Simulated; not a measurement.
Values for one crystal, relaxed and computed with LDA (plane waves, PAW); other levels are named.

- Volume per atom: 33.54 Å³
- Electronic character: no gap, with almost no states at the Fermi level (zero-gap or semimetallic)
- Debye temperature from the elastic constants: 200 K
- Mechanical stability: stable (all eigenvalues of C positive)
- Young's modulus: 57.3 GPa
- Zone-centre stability: no imaginary mode at Γ
- Pressure derivative B′: 4.8

Question: Which compound is it?
A. Ti3AlC, anti-perovskite
B. InSb, zinc blende
C. Ge2Sb2Te5, P-3m1 (Pearson symbol hP9)
D. HfN, rock salt

Answer: B, InSb, zinc blende

Space group F-43m (zinc blende). The LDA relaxation kept the symmetry of its start. The measured gap is 0.26 eV (E0, Γ; static lattice; as given in arXiv:2302.06325), which this level misses. As this level gives no gap, shear constants depend on the k-mesh and smearing (Fermi–Dirac, 0.1 eV here). Scalar-relativistic: spin–orbit coupling is off unless named, which matters more the heavier the elements.

Potentials: the earlier of the program's two PAW sets. The files were generated under PBE; for other functionals the program regenerates the frozen cores, and for LDA and PBEsol the local potential too.
